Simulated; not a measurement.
For zinc-blende HgTe, PBEsol+SOC (plane waves, PAW) gives:

```
Item                               Value
------------------------------  --------
equilibrium lattice constant a   6.488 Å
bulk modulus B0                 42.9 GPa
```

Task: What does B3LYP (VWN-RPA form) (plane waves, PAW) give for the same quantities?

Result: 
- lattice constant a: 6.710 Å (increases by 3.4 %)
- bulk modulus: 33.3 GPa (falls by 22 %)

For comparison: lattice constant a 6.46 Å (measured, room temperature, no zero-point or thermal correction; as tabulated in Cava et al. (2013), arXiv:1302.1059); bulk modulus 42.3 GPa (measured, temperature not stated, not corrected to a static lattice; as tabulated in Toher et al. (2017), arXiv:1611.05714).

Changes are worked out from the printed values.

Unless a cell is named, each level is at its own relaxed cell (PBEsol+SOC 34.14, B3LYP (VWN-RPA form) 37.77 Å³/atom).

Levels without +SOC leave out spin–orbit coupling, which shifts energies and cells of such heavy elements.

Caveats: B3LYP (VWN-RPA form), run without spin–orbit coupling, gives a cell over a tenth larger in volume than the measured one, in the same zinc-blende structure. The program's density-functional and Hartree–Fock values are scalar-relativistic unless marked +SOC, with PAW data made under PBE.
